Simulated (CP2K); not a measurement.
# C2H4Cl2 (SMILES CC(Cl)Cl) at HF/3-21G

What is the energy change on altering one bond length of C2H4Cl2 at HF/3-21G? 

The results are computed with CP2K 2026.2.

3 further runs of the same task are left out: 2 that didn't finish, 1 set aside as unsound or not needed.

**Experimental background.**

From NIST CCCBDB, for the gas: dipole moment 2.06 D.

The runs below are set against these values where they give the same quantity.

**1. Starting point**

C2H4Cl2: 8 atoms, total charge 0, spin state singlet. SMILES: `CC(Cl)Cl`. The shape is that of a PBE0-D4/def2-TZVP optimisation.

Bond lengths: C1–C2 1.504 Å, C2–Cl3 1.777 Å, C2–Cl4 1.777 Å, C1–H5 1.090 Å, C1–H6 1.091 Å, C1–H7 1.091 Å, C2–H8 1.087 Å. Some angles: C1–C2–Cl3 110.8°, C1–C2–Cl4 110.8°, Cl3–C2–Cl4 110.4°, C1–C2–H8 112.5°, Cl3–C2–H8 106.0°, Cl4–C2–H8 106.0°, C2–C1–H5 110.4°, C2–C1–H6 109.6°, C2–C1–H7 109.6°, H5–C1–H6 109.0°.

**2. A single-point energy at HF/3-21G**

The input, molecule.xyz:

```xyz
8

C      0.213020     0.798120    -0.002120
C     -0.185930    -0.645420     0.131760
Cl     1.107800    -1.715690    -0.450970
Cl    -1.697540    -0.967710    -0.745710
H      0.389570     1.047800    -1.048450
H     -0.583060     1.435840     0.385990
H      1.127130     0.979860     0.565730
H     -0.370980    -0.932790     1.163760
```

The input, mol.inp:

```
&GLOBAL
  PROJECT mol
  RUN_TYPE ENERGY
  PRINT_LEVEL MEDIUM
&END GLOBAL

&FORCE_EVAL
  METHOD Quickstep
  &DFT
    BASIS_SET_FILE_NAME ./3_21g.basis
    POTENTIAL_FILE_NAME POTENTIAL
    CHARGE 0
    MULTIPLICITY 1
    &QS
      METHOD GAPW
      EPS_DEFAULT 1.0E-10
    &END QS
    &MGRID
      CUTOFF 280
      REL_CUTOFF 50
      NGRIDS 4
    &END MGRID
    # isolated system
    &POISSON
      PERIODIC NONE
      POISSON_SOLVER MULTIPOLE
    &END POISSON
    # SCF settings
    &SCF
      SCF_GUESS ATOMIC
      EPS_SCF 1.0E-07
      MAX_SCF 100
      ADDED_MOS 3
      &DIAGONALIZATION
        ALGORITHM STANDARD
      &END DIAGONALIZATION
      &MIXING
        METHOD DIRECT_P_MIXING
        ALPHA 0.4
      &END MIXING
    &END SCF
    # exchange and correlation
    &XC
      &XC_FUNCTIONAL NONE
      &END XC_FUNCTIONAL
      # exact exchange
      &HF
        FRACTION 1
        &SCREENING
          EPS_SCHWARZ 1.0E-10
          SCREEN_ON_INITIAL_P F
        &END SCREENING
        &INTERACTION_POTENTIAL
          POTENTIAL_TYPE COULOMB
        &END INTERACTION_POTENTIAL
        &MEMORY
          MAX_MEMORY 1050
        &END MEMORY
      &END HF
    &END XC
    &PRINT
      &MOMENTS
        PERIODIC F
        REFERENCE COM
        MAX_MOMENT 1
      &END MOMENTS
      &MO ON
        ENERGIES T
        OCCUPATION_NUMBERS T
        NDIGITS 6
        &EACH
          QS_SCF 0
        &END EACH
        ADD_LAST NUMERIC
      &END MO
      &LOWDIN ON
      &END LOWDIN
      &HIRSHFELD OFF
      &END HIRSHFELD
    &END PRINT
  &END DFT
  # structure
  &SUBSYS
    &CELL
      ABC [angstrom] 9.8 10.2 9.2
      PERIODIC NONE
    &END CELL
    &TOPOLOGY
      COORD_FILE_NAME molecule.xyz
      COORD_FILE_FORMAT XYZ
      &CENTER_COORDINATES
      &END CENTER_COORDINATES
    &END TOPOLOGY
    &KIND C
      BASIS_SET 3-21G
      POTENTIAL ALL
      LEBEDEV_GRID 194
      RADIAL_GRID 100
    &END KIND
    &KIND Cl
      BASIS_SET 3-21G
      POTENTIAL ALL
      LEBEDEV_GRID 194
      RADIAL_GRID 100
    &END KIND
    &KIND H
      BASIS_SET 3-21G
      POTENTIAL ALL
      LEBEDEV_GRID 194
      RADIAL_GRID 100
    &END KIND
  &END SUBSYS
&END FORCE_EVAL
```

Command:

```console
$ OMP_NUM_THREADS=1 cp2k.psmp -i mol.inp > mol.out 2>&1
```

Log (excerpt; [...] marks lines left out):

```text
CP2K| version string:                                       CP2K version 2026.2
[...]
 GLOBAL| Method name                                                        CP2K
[...]
 GLOBAL| Run type                                                         ENERGY
[...]
 DFT| Spin restricted Kohn-Sham (RKS) calculation                            RKS
 DFT| Multiplicity                                                             1
[...]
 DFT| Charge                                                                   0
[...]
 QS| Method:                                                                GAPW
[...]
 QS| Density cutoff [a.u.]:                                                140.0
[...]
 QS| Relative density cutoff [a.u.]:                                        25.0
[...]
                             - Atoms:                                          8
[...]
                             - Spherical basis functions:                     52
[...]
 Number of electrons:                                                         50
[...]
     1 P_Mix/Diag. 0.40E+00    0.6     0.44396895      -993.2737444923 -9.93E+02
[...]
    17 DIIS/Diag.  0.36E-07    0.2     0.00000002      -992.2155364491  1.14E-13
  *** SCF run converged in    17 steps ***
[...]
  Overlap energy of the core charge distribution:               0.00000364849129
  Self energy of the core charge distribution:               -461.55224186699843
  Core Hamiltonian energy:                                   -539.12572193108394
  Hartree energy:                                             134.78133815488084
  Exchange-correlation energy:                                  0.00000000000000
  Hartree-Fock Exchange energy:                               -66.81241539794074
[...]
                     Mulliken Population Analysis
 #  Atom  Element  Kind  Atomic population                           Net charge
       1     C        1          6.552371                             -0.552371
       2     C        1          6.695369                             -0.695369
       3     Cl       2         16.915390                              0.084610
       4     Cl       2         16.915049                              0.084951
       5     H        3          0.748660                              0.251340
       6     H        3          0.755249                              0.244751
       7     H        3          0.755471                              0.244529
       8     H        3          0.662441                              0.337559
 # Total charge                             50.000000                 -0.000000
[...]
  Dipole moment [Debye]
    X=  0.3751101E+00 Y=  0.2105407E+01 Z=  0.1746845E+01  Total=      2.7613248
 ENERGY| Total FORCE_EVAL ( QS ) energy [hartree]           -992.215536449137403
[...]
```

Run time: 4.5 s. Hardware: 1 thread of Arm Neoverse V2, shared host; peak memory 0.49 GiB.

**3. The distorted shape, same level**

The input, gas.inp:

```
&GLOBAL
    PROJECT_NAME gas
    RUN_TYPE ENERGY
    PRINT_LEVEL MEDIUM
&END GLOBAL

&FORCE_EVAL
    METHOD Quickstep
    &DFT
        BASIS_SET_FILE_NAME ./3_21g.basis
        POTENTIAL_FILE_NAME POTENTIAL
        ! Quickstep
        &QS
            METHOD GAPW
            EPS_DEFAULT 1.0E-10
        &END QS
        &MGRID
            CUTOFF 280
            REL_CUTOFF 50
            NGRIDS 4
        &END MGRID
        ! cluster boundary conditions
        &POISSON
            PERIODIC NONE
            POISSON_SOLVER MULTIPOLE
        &END POISSON
        &SCF
            SCF_GUESS ATOMIC
            EPS_SCF 1.0E-07
            MAX_SCF 80
            ADDED_MOS 10
            &DIAGONALIZATION
                ALGORITHM STANDARD
            &END DIAGONALIZATION
            &MIXING
                METHOD DIRECT_P_MIXING
                ALPHA 0.4
            &END MIXING
        &END SCF
        ! functional
        &XC
            &XC_FUNCTIONAL NONE
            &END XC_FUNCTIONAL
            &HF
                FRACTION 1
                &SCREENING
                    EPS_SCHWARZ 1.0E-10
                &END SCREENING
                &MEMORY
                    MAX_MEMORY 1050
                &END MEMORY
            &END HF
        &END XC
        &PRINT
            &MOMENTS
                PERIODIC F
                REFERENCE COM
                MAX_MOMENT 1
            &END MOMENTS
            &MO ON
                ENERGIES T
                OCCUPATION_NUMBERS T
                NDIGITS 6
                &EACH
                    QS_SCF 0
                &END EACH
                ADD_LAST NUMERIC
            &END MO
            &LOWDIN ON
            &END LOWDIN
            &HIRSHFELD OFF
            &END HIRSHFELD
        &END PRINT
    &END DFT
    ! atoms, cell and kinds
    &SUBSYS
        ! box in angstrom
        &CELL
            ABC 10.1 10.2 9.2
            PERIODIC NONE
        &END CELL
        &COORD
            C     -0.061233     0.743594    -0.172487
            C     -0.460183    -0.699946    -0.038607
            Cl     0.833547    -1.770216    -0.621337
            Cl    -1.971793    -1.022236    -0.916077
            H      0.115317     0.993274    -1.218817
            H     -0.857313     1.381314     0.215623
            H      1.127130     0.979860     0.565730
            H     -0.645233    -0.987316     0.993393
        &END COORD
        &TOPOLOGY
            &CENTER_COORDINATES
            &END CENTER_COORDINATES
        &END TOPOLOGY
        &KIND C
            BASIS_SET 3-21G
            POTENTIAL ALL
            LEBEDEV_GRID 194
            RADIAL_GRID 100
        &END KIND
        &KIND Cl
            BASIS_SET 3-21G
            POTENTIAL ALL
            LEBEDEV_GRID 194
            RADIAL_GRID 100
        &END KIND
        &KIND H
            BASIS_SET 3-21G
            POTENTIAL ALL
            LEBEDEV_GRID 194
            RADIAL_GRID 100
        &END KIND
    &END SUBSYS
&END FORCE_EVAL
```

Command:

```console
$ OMP_NUM_THREADS=1 cp2k.psmp gas.inp > gas.out
```

Log (excerpt; [...] marks lines left out):

```text
CP2K| version string:                                       CP2K version 2026.2
[...]
 GLOBAL| Method name                                                        CP2K
[...]
 GLOBAL| Run type                                                         ENERGY
[...]
 DFT| Spin restricted Kohn-Sham (RKS) calculation                            RKS
 DFT| Multiplicity                                                             1
[...]
 DFT| Charge                                                                   0
[...]
 QS| Method:                                                                GAPW
[...]
 QS| Density cutoff [a.u.]:                                                140.0
[...]
 QS| Relative density cutoff [a.u.]:                                        25.0
[...]
                             - Atoms:                                          8
[...]
                             - Spherical basis functions:                     52
[...]
 Number of electrons:                                                         50
[...]
     1 P_Mix/Diag. 0.40E+00    0.6     0.43037104      -993.0566838799 -9.93E+02
[...]
    17 DIIS/Diag.  0.94E-07    0.2     0.00000002      -992.1726901810  1.14E-13
  *** SCF run converged in    17 steps ***
[...]
  Overlap energy of the core charge distribution:               0.00000280138671
  Self energy of the core charge distribution:               -461.55224186699843
  Core Hamiltonian energy:                                   -539.37708456336361
  Hartree energy:                                             134.99916583710458
  Exchange-correlation energy:                                  0.00000000000000
  Hartree-Fock Exchange energy:                               -66.70834717079235
[...]
  Dipole moment [Debye]
    X=  0.2043595E+00 Y=  0.2020393E+01 Z=  0.1638637E+01  Total=      2.6093831
 ENERGY| Total FORCE_EVAL ( QS ) energy [hartree]           -992.172690181041958
[...]
```

Wall time 4.8 s (1 thread of Arm Neoverse V2, shared host); peak memory 0.51 GiB.

**4. What came out**

At HF/3-21G:

| quantity | value |
| --- | --- |
| first shape: total energy | -992.21554 Eh |
| first shape: dipole moment | 2.76 D |
| first shape: HOMO energy | -12.05 eV |
| first shape: LUMO energy | 4.38 eV |
| first shape: HOMO–LUMO gap | 16.43 eV |
| distorted shape: total energy | -992.17269 Eh |
| distorted shape: dipole moment | 2.61 D |
| distorted shape: HOMO energy | -12.06 eV |
| distorted shape: LUMO energy | 4.32 eV |
| distorted shape: HOMO–LUMO gap | 16.38 eV |
| energy change with the C1–H7 bond stretched from 1.091 to 1.419 Å | 1.166 eV |

With the C1–H7 bond stretched from 1.091 to 1.419 Å the energy rises by 1.17 eV (27 kcal/mol). The first shape isn't relaxed at this level, so the change isn't measured from a minimum. The measured dipole moment is 2.06 D (NIST CCCBDB); the computed value is 0.70 D (34 %) too high.
